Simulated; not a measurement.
# NS (doublet): SPW92, PBE, BLYP over a scan of the distance N1–S2, cc-pVDZ

Aim: run NS (doublet) with these functionals over a scan of the distance N1–S2, and hold them against the top wave-function level at the same points.

The runs use an electronic-structure code, Gaussian basis; cc-pVDZ, all electrons in the functionals.

Plan: SPW92, PBE, BLYP, at 1.173 Å; 1.321 Å; 1.486 Å; 1.649 Å; 1.831 Å; 2.003 Å; 2.400 Å; 2.698 Å; 3.312 Å; 4.027 Å; 5.166 Å.

27 further runs of the same task are left out: 7 for a known fault of the program, 17 that didn't finish, 3 set aside as unsound or not needed.

**1. The system**

The geometry derives from a PBE0/def2-TZVP stationary point (not a proven minimum). One bond is set to the value named and the two fragments are kept rigid.

2 atoms, charge 0, spin multiplicity 2.

Atoms are counted from 1 here; the program's logs count them from 0.

Bond lengths: N1–S2 1.486 Å.

No dispersion term is added.

The geometry shown and the zero of energy belong to the point 1.486 Å. The yardstick, UCCSDT(Q), and other wave-function levels (R restricted, U unrestricted, valence and pair active spaces) come from earlier runs.

**2. SPW92, 1.173 Å**

in.yaml reads:

```yaml
crystal:
  periodic: [false, false, false]
  atoms:
    - {symbol: N, position_ang: [0.000000, 0.000000, 0.000000]}
    - {symbol: S, position_ang: [0.000000, 0.000000, 1.173000]}
basis:
  gaussian: {orbitals: cc-pVDZ}
magnetization: {spin_polarized: true, initial_magnetization: 1}
hamiltonian: {xc: {name: SPW92}}
```

Launch:

```bash
$ dft run in.yaml --threads 1 --pin off --events-out ev --progress --plain --max-ram 2393MiB
```

The log of the run, shortened:

```text
Functional definition: SPW92
  name "SPW92"
  cite "Dirac, Proc. Camb. Phil. Soc. 26, 376 (1930) doi:10.1017/S0305004100016108"
  cite "Slater, Phys. Rev. 81, 385 (1951) doi:10.1103/PhysRev.81.385"
  cite "Perdew & Wang, Phys. Rev. B 45, 13244 (1992) doi:10.1103/PhysRevB.45.13244"
[...]
330 factors; integrals over basis functions are off by at most 9.2e-4 eV
[...]
mean field -12266.71787390 eV, -450.7935671858 hartree, gradient 1.2e-5 eV, S^2 0.750714; 2 other end points of the search recorded, 0 dependent functions left out
reference -12266.71788834 eV, -450.7935677166 hartree; 12, 11 occupied and 20, 21 virtual orbitals, 330 factors
Total energy: -12266.71788834 eV, -450.7935677166 hartree
```

Run time: 0.39 s. Hardware: 1 thread of Intel Xeon Platinum 8488C, shared host.

From the report: ⟨S²⟩ of the determinant 0.751 (pure doublet: 0.75).

**3. SPW92, 1.321 Å**

in.yaml: that of step 2 with these lines changed.

```diff
@@ -4,3 +4,3 @@
     - {symbol: N, position_ang: [0.000000, 0.000000, 0.000000]}
-    - {symbol: S, position_ang: [0.000000, 0.000000, 1.173000]}
+    - {symbol: S, position_ang: [0.000000, 0.000000, 1.321000]}
 basis:
```

Same command.

The log of the run, shortened:

```text
Functional definition: SPW92
  name "SPW92"
  cite "Dirac, Proc. Camb. Phil. Soc. 26, 376 (1930) doi:10.1017/S0305004100016108"
  cite "Slater, Phys. Rev. 81, 385 (1951) doi:10.1103/PhysRev.81.385"
  cite "Perdew & Wang, Phys. Rev. B 45, 13244 (1992) doi:10.1103/PhysRevB.45.13244"
[...]
330 factors; integrals over basis functions are off by at most 1.4e-3 eV
[...]
mean field -12271.93017191 eV, -450.9851156047 hartree, gradient 1.5e-5 eV, S^2 0.751088; 1 other end points of the search recorded, 0 dependent functions left out
reference -12271.93018684 eV, -450.9851161535 hartree; 12, 11 occupied and 20, 21 virtual orbitals, 330 factors
Total energy: -12271.93018684 eV, -450.9851161535 hartree
```

Run time: 0.39 s. Hardware: 1 thread of Intel Xeon Platinum 8488C, shared host.

From the report: ⟨S²⟩ of the determinant 0.751 (pure doublet: 0.75).

**4. SPW92, 1.486 Å**

in.yaml: that of step 3 with these lines changed.

```diff
@@ -4,3 +4,3 @@
     - {symbol: N, position_ang: [0.000000, 0.000000, 0.000000]}
-    - {symbol: S, position_ang: [0.000000, 0.000000, 1.321000]}
+    - {symbol: S, position_ang: [0.000000, 0.000000, 1.485600]}
 basis:
```

Same command.

The log of the run, shortened:

```text
Functional definition: SPW92
  name "SPW92"
  cite "Dirac, Proc. Camb. Phil. Soc. 26, 376 (1930) doi:10.1017/S0305004100016108"
  cite "Slater, Phys. Rev. 81, 385 (1951) doi:10.1103/PhysRev.81.385"
  cite "Perdew & Wang, Phys. Rev. B 45, 13244 (1992) doi:10.1103/PhysRevB.45.13244"
[...]
330 factors; integrals over basis functions are off by at most 1.0e-3 eV
[...]
mean field -12273.53415670 eV, -451.0440609584 hartree, gradient 1.6e-5 eV, S^2 0.752307; 2 other end points of the search recorded, 0 dependent functions left out
reference -12273.53417222 eV, -451.0440615288 hartree; 12, 11 occupied and 20, 21 virtual orbitals, 330 factors
Total energy: -12273.53417222 eV, -451.0440615288 hartree
```

Run time: 0.39 s. Hardware: 1 thread of Intel Xeon Platinum 8488C, shared host.

From the report: ⟨S²⟩ of the determinant 0.752 (pure doublet: 0.75).

**5. SPW92, 1.649 Å**

in.yaml: that of step 4 with these lines changed.

```diff
@@ -4,3 +4,3 @@
     - {symbol: N, position_ang: [0.000000, 0.000000, 0.000000]}
-    - {symbol: S, position_ang: [0.000000, 0.000000, 1.485600]}
+    - {symbol: S, position_ang: [0.000000, 0.000000, 1.649000]}
 basis:
```

The command is unchanged.

The log of the run, shortened:

```text
Functional definition: SPW92
  name "SPW92"
  cite "Dirac, Proc. Camb. Phil. Soc. 26, 376 (1930) doi:10.1017/S0305004100016108"
  cite "Slater, Phys. Rev. 81, 385 (1951) doi:10.1103/PhysRev.81.385"
  cite "Perdew & Wang, Phys. Rev. B 45, 13244 (1992) doi:10.1103/PhysRevB.45.13244"
[...]
332 factors; integrals over basis functions are off by at most 1.2e-3 eV
[...]
mean field -12273.25702440 eV, -451.0338765342 hartree, gradient 2.4e-5 eV, S^2 0.757038; 2 other end points of the search recorded, 0 dependent functions left out
reference -12273.25704013 eV, -451.0338771125 hartree; 12, 11 occupied and 20, 21 virtual orbitals, 332 factors
Total energy: -12273.25704013 eV, -451.0338771125 hartree
```

It took 0.42 s on 1 thread of Intel Xeon Platinum 8488C, shared host.

From the report: ⟨S²⟩ of the determinant 0.757 (pure doublet: 0.75).

From 1.486 Å: +26.7 kJ/mol.

**6. SPW92, 1.831 Å**

in.yaml: that of step 5 with these lines changed.

```diff
@@ -4,3 +4,3 @@
     - {symbol: N, position_ang: [0.000000, 0.000000, 0.000000]}
-    - {symbol: S, position_ang: [0.000000, 0.000000, 1.649000]}
+    - {symbol: S, position_ang: [0.000000, 0.000000, 1.831000]}
 basis:
```

Launched as before.

The log of the run, shortened:

```text
Functional definition: SPW92
  name "SPW92"
  cite "Dirac, Proc. Camb. Phil. Soc. 26, 376 (1930) doi:10.1017/S0305004100016108"
  cite "Slater, Phys. Rev. 81, 385 (1951) doi:10.1103/PhysRev.81.385"
  cite "Perdew & Wang, Phys. Rev. B 45, 13244 (1992) doi:10.1103/PhysRevB.45.13244"
[...]
332 factors; integrals over basis functions are off by at most 1.4e-3 eV
[...]
mean field -12272.16322340 eV, -450.9936800891 hartree, gradient 4.6e-5 eV, S^2 0.791377; 7 other end points of the search recorded, 0 dependent functions left out
reference -12272.16323893 eV, -450.9936806598 hartree; 12, 11 occupied and 20, 21 virtual orbitals, 332 factors
Total energy: -12272.16323893 eV, -450.9936806598 hartree
```

It took 0.66 s on 1 thread of Intel Xeon Platinum 8488C, shared host.

From the report: ⟨S²⟩ of the determinant 0.791 (pure doublet: 0.75).

From 1.486 Å: +132.3 kJ/mol.

**7. SPW92, 2.003 Å**

in.yaml: that of step 6 with these lines changed.

```diff
@@ -4,3 +4,3 @@
     - {symbol: N, position_ang: [0.000000, 0.000000, 0.000000]}
-    - {symbol: S, position_ang: [0.000000, 0.000000, 1.831000]}
+    - {symbol: S, position_ang: [0.000000, 0.000000, 2.003000]}
 basis:
```

Launched as before.

The log of the run, shortened:

```text
Functional definition: SPW92
  name "SPW92"
  cite "Dirac, Proc. Camb. Phil. Soc. 26, 376 (1930) doi:10.1017/S0305004100016108"
  cite "Slater, Phys. Rev. 81, 385 (1951) doi:10.1103/PhysRev.81.385"
  cite "Perdew & Wang, Phys. Rev. B 45, 13244 (1992) doi:10.1103/PhysRevB.45.13244"
[...]
330 factors; integrals over basis functions are off by at most 1.2e-3 eV
[...]
mean field -12270.99559605 eV, -450.9507705752 hartree, gradient 5.2e-5 eV, S^2 1.026407; 7 other end points of the search recorded, 0 dependent functions left out
reference -12270.99561142 eV, -450.9507711401 hartree; 12, 11 occupied and 20, 21 virtual orbitals, 330 factors
Total energy: -12270.99561142 eV, -450.9507711401 hartree
```

Wall time 1.2 s (1 thread of Intel Xeon Platinum 8488C, shared host).

From the report: ⟨S²⟩ of the determinant 1.026 (pure doublet: 0.75).

From 1.486 Å: +244.9 kJ/mol.

**8. SPW92, 2.400 Å**

in.yaml: that of step 7 with these lines changed.

```diff
@@ -4,3 +4,3 @@
     - {symbol: N, position_ang: [0.000000, 0.000000, 0.000000]}
-    - {symbol: S, position_ang: [0.000000, 0.000000, 2.003000]}
+    - {symbol: S, position_ang: [0.000000, 0.000000, 2.400000]}
 basis:
```

The command is unchanged.

The log of the run, shortened:

```text
Functional definition: SPW92
  name "SPW92"
  cite "Dirac, Proc. Camb. Phil. Soc. 26, 376 (1930) doi:10.1017/S0305004100016108"
  cite "Slater, Phys. Rev. 81, 385 (1951) doi:10.1103/PhysRev.81.385"
  cite "Perdew & Wang, Phys. Rev. B 45, 13244 (1992) doi:10.1103/PhysRevB.45.13244"
[...]
330 factors; integrals over basis functions are off by at most 7.0e-4 eV
[...]
mean field -12269.07175635 eV, -450.8800707704 hartree, gradient 1.4e-5 eV, S^2 1.785974; 11 other end points of the search recorded, 0 dependent functions left out
reference -12269.07177224 eV, -450.8800713544 hartree; 12, 11 occupied and 20, 21 virtual orbitals, 330 factors
Total energy: -12269.07177224 eV, -450.8800713544 hartree
```

Wall time 1.1 s (1 thread of Intel Xeon Platinum 8488C, shared host).

From the report: ⟨S²⟩ of the determinant 1.786 (pure doublet: 0.75). The determinant is far from a pure spin state, so its energy mixes those of several spin states (harmless only where they are near-degenerate, as at dissociation).

From 1.486 Å: +430.6 kJ/mol.

**9. SPW92, 2.698 Å**

in.yaml: that of step 8 with these lines changed.

```diff
@@ -4,3 +4,3 @@
     - {symbol: N, position_ang: [0.000000, 0.000000, 0.000000]}
-    - {symbol: S, position_ang: [0.000000, 0.000000, 2.400000]}
+    - {symbol: S, position_ang: [0.000000, 0.000000, 2.698000]}
 basis:
```

Same command.

The log of the run, shortened:

```text
Functional definition: SPW92
  name "SPW92"
  cite "Dirac, Proc. Camb. Phil. Soc. 26, 376 (1930) doi:10.1017/S0305004100016108"
  cite "Slater, Phys. Rev. 81, 385 (1951) doi:10.1103/PhysRev.81.385"
  cite "Perdew & Wang, Phys. Rev. B 45, 13244 (1992) doi:10.1103/PhysRevB.45.13244"
[...]
332 factors; integrals over basis functions are off by at most 4.4e-4 eV
[...]
mean field -12268.31591569 eV, -450.8522941384 hartree, gradient 1.2e-5 eV, S^2 2.200040; 12 other end points of the search recorded, 0 dependent functions left out
reference -12268.31593206 eV, -450.8522947400 hartree; 12, 11 occupied and 20, 21 virtual orbitals, 332 factors
Total energy: -12268.31593206 eV, -450.8522947400 hartree
```

Run time: 1.1 s. Hardware: 1 thread of Intel Xeon Platinum 8488C, shared host.

From the report: ⟨S²⟩ of the determinant 2.200 (pure doublet: 0.75). The determinant is far from a pure spin state, so its energy mixes those of several spin states (harmless only where they are near-degenerate, as at dissociation).

From 1.486 Å: +503.5 kJ/mol.

**10. SPW92, 3.312 Å**

in.yaml: that of step 9 with these lines changed.

```diff
@@ -4,3 +4,3 @@
     - {symbol: N, position_ang: [0.000000, 0.000000, 0.000000]}
-    - {symbol: S, position_ang: [0.000000, 0.000000, 2.698000]}
+    - {symbol: S, position_ang: [0.000000, 0.000000, 3.312000]}
 basis:
```

Launched as before.

The log of the run, shortened:

```text
Functional definition: SPW92
  name "SPW92"
  cite "Dirac, Proc. Camb. Phil. Soc. 26, 376 (1930) doi:10.1017/S0305004100016108"
  cite "Slater, Phys. Rev. 81, 385 (1951) doi:10.1103/PhysRev.81.385"
  cite "Perdew & Wang, Phys. Rev. B 45, 13244 (1992) doi:10.1103/PhysRevB.45.13244"
[...]
333 factors; integrals over basis functions are off by at most 1.2e-4 eV
[...]
mean field -12267.71482544 eV, -450.8302044791 hartree, gradient 7.5e-6 eV, S^2 2.631620; 12 other end points of the search recorded, 0 dependent functions left out
reference -12267.71484178 eV, -450.8302050795 hartree; 12, 11 occupied and 20, 21 virtual orbitals, 333 factors
Total energy: -12267.71484178 eV, -450.8302050795 hartree
```

It took 1.2 s on 1 thread of Intel Xeon Platinum 8488C, shared host.

From the report: ⟨S²⟩ of the determinant 2.632 (pure doublet: 0.75). The determinant is far from a pure spin state, so its energy mixes those of several spin states (harmless only where they are near-degenerate, as at dissociation).

From 1.486 Å: +561.5 kJ/mol.

**11. SPW92, 4.027 Å**

in.yaml: that of step 10 with these lines changed.

```diff
@@ -4,3 +4,3 @@
     - {symbol: N, position_ang: [0.000000, 0.000000, 0.000000]}
-    - {symbol: S, position_ang: [0.000000, 0.000000, 3.312000]}
+    - {symbol: S, position_ang: [0.000000, 0.000000, 4.027000]}
 basis:
```

Same command.

The log of the run, shortened:

```text
Functional definition: SPW92
  name "SPW92"
  cite "Dirac, Proc. Camb. Phil. Soc. 26, 376 (1930) doi:10.1017/S0305004100016108"
  cite "Slater, Phys. Rev. 81, 385 (1951) doi:10.1103/PhysRev.81.385"
  cite "Perdew & Wang, Phys. Rev. B 45, 13244 (1992) doi:10.1103/PhysRevB.45.13244"
[...]
329 factors; integrals over basis functions are off by at most 1.6e-4 eV
[...]
mean field -12267.55722132 eV, -450.8244126347 hartree, gradient 6.3e-6 eV, S^2 2.737361; 6 other end points of the search recorded, 0 dependent functions left out
reference -12267.55723876 eV, -450.8244132756 hartree; 12, 11 occupied and 20, 21 virtual orbitals, 329 factors
Total energy: -12267.55723876 eV, -450.8244132756 hartree
```

Wall time 0.84 s (1 thread of Intel Xeon Platinum 8488C, shared host).

From the report: ⟨S²⟩ of the determinant 2.737 (pure doublet: 0.75). The determinant is far from a pure spin state, so its energy mixes those of several spin states (harmless only where they are near-degenerate, as at dissociation).

From 1.486 Å: +576.7 kJ/mol.

**12. SPW92, 5.166 Å**

in.yaml: that of step 11 with these lines changed.

```diff
@@ -4,3 +4,3 @@
     - {symbol: N, position_ang: [0.000000, 0.000000, 0.000000]}
-    - {symbol: S, position_ang: [0.000000, 0.000000, 4.027000]}
+    - {symbol: S, position_ang: [0.000000, 0.000000, 5.166000]}
 basis:
```

The command is unchanged.

The log of the run, shortened:

```text
Functional definition: SPW92
  name "SPW92"
  cite "Dirac, Proc. Camb. Phil. Soc. 26, 376 (1930) doi:10.1017/S0305004100016108"
  cite "Slater, Phys. Rev. 81, 385 (1951) doi:10.1103/PhysRev.81.385"
  cite "Perdew & Wang, Phys. Rev. B 45, 13244 (1992) doi:10.1103/PhysRevB.45.13244"
[...]
328 factors; integrals over basis functions are off by at most 1.2e-4 eV
[...]
mean field -12267.52749702 eV, -450.8233202865 hartree, gradient 1.5e-6 eV, S^2 2.752967; 4 other end points of the search recorded, 0 dependent functions left out
reference -12267.52751803 eV, -450.8233210587 hartree; 12, 11 occupied and 20, 21 virtual orbitals, 328 factors
Total energy: -12267.52751803 eV, -450.8233210587 hartree
```

Wall time 0.9 s (1 thread of Intel Xeon Platinum 8488C, shared host).

From the report: ⟨S²⟩ of the determinant 2.753 (pure doublet: 0.75). The determinant is far from a pure spin state, so its energy mixes those of several spin states (harmless only where they are near-degenerate, as at dissociation).

From 1.486 Å: +579.6 kJ/mol.

(Part 1 of 3 ends here.)
